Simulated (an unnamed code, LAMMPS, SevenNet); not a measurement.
# How well does each level of theory give the transverse phonon frequency at X of fcc Pd?

Reference value: 155 cm⁻¹ (measured, temperature not stated, not corrected to a static lattice; as tabulated in Savrasov and Savrasov (1996), arXiv:cond-mat/9604124).

**Question.** Put these levels in order of the transverse phonon frequency at X that they give for fcc Pd, smallest first: Morse jacobson2022 (LAMMPS), PBE (unnamed code), SevenNet-l3i5 (SevenNet), r²SCAN (unnamed code).

**Answer.** SevenNet-l3i5 (130 cm⁻¹), PBE (146 cm⁻¹), r²SCAN (150 cm⁻¹), Morse jacobson2022 (198 cm⁻¹)

Unless a cell is named, each level is at its own relaxed cell (Morse jacobson2022 14.61, SevenNet-l3i5 15.46, PBE 15.33, r²SCAN 14.93 Å³/atom).

Differences against the reference: Morse jacobson2022 +28 %, SevenNet-l3i5 -16.1 %, PBE -5.8 %, r²SCAN -3.2 %.

The reference has no zero-point or thermal correction, while the calculations are for a static lattice, so the differences are not the levels' errors alone.  Each level is taken at its own relaxed cell. Cutoffs differ between the levels. The unnamed code's density-functional and Hartree–Fock values are scalar-relativistic unless marked +SOC, with PAW data made under PBE.

Empirical potentials (Morse jacobson2022) are fitted to chosen data, which need not cover the solid at hand: agreement can be built in, and what lay outside the fit can be far off. Machine-learned potentials (SevenNet-l3i5) are trained on DFT data, which may include these solids.

Differences are worked out from the printed values.
